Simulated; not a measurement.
**CH4O (methanol), step by step, part 1 of 2**

Wanted: a series of 38 runs (HF/STO-3G, UHF/STO-3G, HF/3-21G, UHF/3-21G, HF/6-31G*, UHF/6-31G*, B3LYP/6-31G*, UB3LYP/6-31G*, and more) of CH4O. 

Program for the calculation: unnamed code.

**What was measured.**

NIST CCCBDB quotes, for the gas: vertical ionisation energy 10.96 eV.

The results are compared with them further down.

### 1 The molecule

CH4O: 6 atoms, total charge 0, spin state singlet. SMILES: `CO`. The coordinates come from a PBE0-D4/def2-TZVP relaxation. The run starts from this shape.

Bond lengths: C1–O2 1.409 Å, C1–H3 1.090 Å, C1–H4 1.097 Å, C1–H5 1.097 Å, O2–H6 0.959 Å. Angles: C1–O2–H6 108.5°, O2–C1–H3 107.0°, O2–C1–H4 112.4°, O2–C1–H5 112.4°, H3–C1–H4 108.1°, H3–C1–H5 108.1°, H4–C1–H5 108.6°.

### 2 A structure relaxation at HF/STO-3G (run 1)

Contents of in.yaml:

```yaml
basis:
  gaussian:
    orbitals: STO-3G
crystal:
  periodic: [false, false, false]
  atoms:
    - {symbol: C, position_ang: [-0.088400, -0.207400, -0.275700]}
    - {symbol: O, position_ang: [-0.165000, 0.316500, 1.030100]}
    - {symbol: H, position_ang: [-0.864700, -0.968400, -0.360900]}
    - {symbol: H, position_ang: [0.878800, -0.683600, -0.479200]}
    - {symbol: H, position_ang: [-0.272700, 0.554400, -1.043400]}
    - {symbol: H, position_ang: [0.512100, 0.988500, 1.129100]}
magnetization:
  spin_polarized: false
hamiltonian:
  xc: hf
relax:
  f_tol: 0.002
output:
  orbitals: {seedname: orbitals}
```

Started as:

```
$ dft run in.yaml --threads 1 --pin off --max-ram 3480MiB --events-out events.jsonl --progress --plain --runs-dir runs
```

The program printed, shortened:

```text
Warning: RAYON_NUM_THREADS=1 ignored (pool sized by the plan → 1); use --threads N
[...]
Functional definition: HF
  name "HF"
[...]
207 factors; integrals over basis functions are off by at most 7.9e-6 eV
[...]
mean field -3089.76573326 eV, -113.5467963787 hartree, gradient 3.9e-5 eV, S^2 0.000000; 0 other end points of the search recorded, 0 dependent functions left out
[...]
reference -3089.76573326 eV, -113.5467963787 hartree; 9, 9 occupied and 5, 5 virtual orbitals, 207 factors
relax step   1: F+E_penalty+E_count = -3089.76573326 eV  Δ(F+E_penalty+E_count) = +0.000e0 eV  max|allowed force component| = 1.944e0 eV/Å  Δτ_max = 0.0000 Å  (25 SCF iters, accepted)
[...]
relax step   4: F+E_penalty+E_count = -3089.83093483 eV  Δ(F+E_penalty+E_count) = -5.081e-5 eV  max|allowed force component| = 5.187e-3 eV/Å  Δτ_max = 0.0008 Å  (22 SCF iters, accepted)
[...]
relax step   5: F+E_penalty+E_count = -3089.83093590 eV  Δ(F+E_penalty+E_count) = -1.077e-6 eV  max|allowed force component| = 1.952e-3 eV/Å  Δτ_max = 0.0004 Å  (22 SCF iters, accepted)
207 factors; integrals over basis functions are off by at most 8.6e-6 eV
mean field -3089.83093590 eV, -113.5491925318 hartree, gradient 2.0e-5 eV, S^2 0.000000; 1 other end points of the search recorded, 0 dependent functions left out
[...]
reference -3089.83093590 eV, -113.5491925318 hartree; 9, 9 occupied and 5, 5 virtual orbitals, 207 factors
Total energy: -3089.83093590 eV, -113.5491925318 hartree
Atom 0 at    -0.093693    -0.210735    -0.271668 Å, force    -0.000575    -0.001402    -0.001952 eV/Å
Atom 1 at    -0.184848     0.310643     1.059944 Å, force     0.000088     0.000866     0.001832 eV/Å
Atom 2 at    -0.864030    -0.976260    -0.380457 Å, force    -0.000106    -0.000220    -0.000324 eV/Å
Atom 3 at     0.877771    -0.674728    -0.471954 Å, force     0.000280    -0.000221    -0.000238 eV/Å
Atom 4 at    -0.267326     0.557259    -1.032711 Å, force    -0.000035     0.000123    -0.000373 eV/Å
Atom 5 at     0.532226     0.993821     1.096846 Å, force     0.000348     0.000854     0.001055 eV/Å
Dipole moment:     0.207291     0.094007    -0.216689 e Å
```

Run time: 0.84 s. Hardware: 1 thread of Intel Xeon Platinum 8488C (Sapphire Rapids), shared host; peak memory 0.096 GiB.

Step by step:

| step | energy from the first frame kept (eV) | largest force (eV/Å) |
| --- | --- | --- |
| 1 | 0.0000 | 2.6196 |
| 2 | -0.0609 | 0.4943 |
| 3 | -0.0652 | 0.0722 |
| 4 | -0.0652 | 0.0075 |
| 5 | -0.0652 | 0.0025 |

After the run. Bond lengths: C1–O2 1.433 Å, C1–H3 1.091 Å, C1–H4 1.095 Å, C1–H5 1.095 Å, O2–H6 0.991 Å. Angles: C1–O2–H6 103.9°, O2–C1–H3 107.6°, O2–C1–H4 112.4°, O2–C1–H5 112.4°, H3–C1–H4 108.1°, H3–C1–H5 108.1°, H4–C1–H5 108.1°.

### 3 Vibrational wavenumbers at HF/STO-3G (run 2)

Contents of molecule.yaml:

```yaml
crystal:
  periodic: [false, false, false]
  atoms:
    - symbol: C
      position_ang: [-0.093693, -0.210735, -0.271668]
    - symbol: O
      position_ang: [-0.184848, 0.310643, 1.059944]
    - symbol: H
      position_ang: [-0.864030, -0.976260, -0.380457]
    - symbol: H
      position_ang: [0.877771, -0.674728, -0.471954]
    - symbol: H
      position_ang: [-0.267326, 0.557259, -1.032711]
    - symbol: H
      position_ang: [0.532226, 0.993821, 1.096846]
basis:
  gaussian:
    orbitals: STO-3G
hamiltonian:
  xc: hf
phonons:
  temperatures: {t_min: 298.15, t_max: 298.15, t_step: 1}
```

Started as:

```
$ dft run molecule.yaml --threads 1 --pin off --max-ram 3480MiB --events-out events.jsonl --progress --plain --runs-dir runs
```

The program printed, shortened:

```text
Warning: RAYON_NUM_THREADS=1 ignored (pool sized by the plan → 1); use --threads N
[... 2 set-up lines as earlier in the session ...]
[...]
206 factors; integrals over basis functions are off by at most 9.0e-6 eV
[...]
mean field -3089.83092580 eV, -113.5491921604 hartree, gradient 3.9e-5 eV, S^2 0.000000; 0 other end points of the search recorded, 0 dependent functions left out
[...]
reference -3089.83092580 eV, -113.5491921604 hartree; 9, 9 occupied and 5, 5 virtual orbitals, 206 factors
[...]
206 factors; integrals over basis functions are off by at most 9.0e-6 eV
[...]
mean field -3089.83066701 eV, -113.5491826503 hartree, gradient 1.0e-6 eV, S^2 0.000000; 0 other end points of the search recorded, 0 dependent functions left out
[...]
reference -3089.83066701 eV, -113.5491826503 hartree; 9, 9 occupied and 5, 5 virtual orbitals, 206 factors
[...]
206 factors; integrals over basis functions are off by at most 8.9e-6 eV
[...]
reference -3089.83089801 eV, -113.5491911392 hartree; 9, 9 occupied and 5, 5 virtual orbitals, 206 factors
Total energy: -3089.83092580 eV, -113.5491921604 hartree
Atom 0 at    -0.093693    -0.210735    -0.271668 Å, force    -0.000619    -0.001419    -0.001950 eV/Å
Atom 1 at    -0.184848     0.310643     1.059944 Å, force     0.000120     0.000888     0.001822 eV/Å
Atom 2 at    -0.864030    -0.976260    -0.380457 Å, force    -0.000099    -0.000215    -0.000327 eV/Å
Atom 3 at     0.877771    -0.674728    -0.471954 Å, force     0.000300    -0.000222    -0.000236 eV/Å
Atom 4 at    -0.267326     0.557259    -1.032711 Å, force    -0.000031     0.000128    -0.000372 eV/Å
Atom 5 at     0.532226     0.993821     1.096846 Å, force     0.000329     0.000840     0.001063 eV/Å
Dipole moment:     0.207291     0.094007    -0.216690 e Å
Vibrations: 398.23 1208.49 1307.96 1316.53 1722.96 1769.03 1814.38 1830.38 3516.20 3679.27 3714.78 4227.89 cm⁻¹, zero-point energy 1.643169 eV
```

It took 2.8 s on 1 thread of Intel Xeon Platinum 8488C (Sapphire Rapids), shared host.

Runs 3 to 11 aren't shown in full; the table further down has their settings and results.

### 4 The doublet cation: a structure relaxation at UHF/6-31G(d) (Cartesian functions) (run 12)

Contents of molecule.yaml:

```yaml
crystal:
  periodic: [false, false, false]
  atoms:
    - {symbol: C, position_ang: [-0.088960, -0.208537, -0.276614]}
    - {symbol: O, position_ang: [-0.158694, 0.316439, 1.018897]}
    - {symbol: H, position_ang: [-0.859873, -0.962080, -0.357575]}
    - {symbol: H, position_ang: [0.871672, -0.677710, -0.475581]}
    - {symbol: H, position_ang: [-0.269694, 0.550034, -1.034526]}
    - {symbol: H, position_ang: [0.505649, 0.981854, 1.125399]}
basis:
  gaussian:
    orbitals: "6-31G*"
hamiltonian:
  xc: hf
magnetization:
  spin_polarized: true
  initial_magnetization: 1
relax: {}
total_charge: 1
```

Started as:

```
$ dft run molecule.yaml --threads 1 --pin off --max-ram 3480MiB --events-out events.jsonl --progress --plain --runs-dir runs
```

The program printed, shortened:

```text
Warning: RAYON_NUM_THREADS=1 ignored (pool sized by the plan → 1); use --threads N
[...]
[... 2 set-up lines as earlier in the session ...]
[...]
436 factors; integrals over basis functions are off by at most 3.4e-4 eV
[...]
mean field -3120.61274528 eV, -114.6804031618 hartree, gradient 1.4e-5 eV, S^2 0.760437; 0 other end points of the search recorded, 0 dependent functions left out
[...]
reference -3120.61274528 eV, -114.6804031618 hartree; 9, 8 occupied and 29, 30 virtual orbitals, 436 factors
relax step   1: F+E_penalty+E_count = -3120.61274528 eV  Δ(F+E_penalty+E_count) = +0.000e0 eV  max|allowed force component| = 2.152e0 eV/Å  Δτ_max = 0.0000 Å  (79 SCF iters, accepted)
[...]
relax step   6: F+E_penalty+E_count = -3120.79818026 eV  Δ(F+E_penalty+E_count) = -2.123e-5 eV  max|allowed force component| = 1.113e-2 eV/Å  Δτ_max = 0.0019 Å  (30 SCF iters, accepted)
[...]
436 factors; integrals over basis functions are off by at most 3.5e-4 eV
[...]
mean field -3120.79818536 eV, -114.6872179589 hartree, gradient 3.0e-5 eV, S^2 0.759799; 1 other end points of the search recorded, 0 dependent functions left out
[...]
reference -3120.79818536 eV, -114.6872179589 hartree; 9, 8 occupied and 29, 30 virtual orbitals, 436 factors
Total energy: -3120.79818536 eV, -114.6872179589 hartree
Atom 0 at    -0.106287    -0.257108    -0.347715 Å, force    -0.000886     0.000260     0.000552 eV/Å
Atom 1 at    -0.143522     0.327679     1.008149 Å, force     0.001257     0.000935    -0.000029 eV/Å
Atom 2 at    -0.890619    -0.990495    -0.356296 Å, force    -0.000074    -0.000159     0.000050 eV/Å
Atom 3 at     0.886931    -0.672876    -0.455915 Å, force     0.000862    -0.000418    -0.000053 eV/Å
Atom 4 at    -0.271706     0.572044    -1.023310 Å, force    -0.000157     0.000330    -0.000767 eV/Å
Atom 5 at     0.525303     1.020756     1.175087 Å, force    -0.001002    -0.000947     0.000246 eV/Å
Dipole moment:     0.299632     0.253068    -0.051578 e Å
```

Run time: 2.3 s. Hardware: 1 thread of Intel Xeon Platinum 8488C (Sapphire Rapids), shared host; peak memory 0.1 GiB.

Steps, from the record of the run:

| step | energy from the first frame kept (eV) | largest force (eV/Å) |
| --- | --- | --- |
| 1 | 0.0000 | 3.0985 |
| 2 | -0.1426 | 1.4973 |
| 3 | -0.1805 | 0.4796 |
| 4 | -0.1736 | 0.6224 |
| 5 | -0.1854 | 0.0201 |
| 6 | -0.1854 | 0.0127 |
| 7 | -0.1854 | 0.0016 |

After the run. Bond lengths: C1–O2 1.477 Å, C1–H3 1.074 Å, C1–H4 1.082 Å, C1–H5 1.082 Å, O2–H6 0.978 Å. Angles: C1–O2–H6 114.8°, O2–C1–H3 105.0°, O2–C1–H4 105.5°, O2–C1–H5 105.4°, H3–C1–H4 114.0°, H3–C1–H5 114.0°, H4–C1–H5 111.9°.

Runs 13 to 37 aren't shown in full; the table further down has their settings and results.

(Continued in part 2 of 2.)
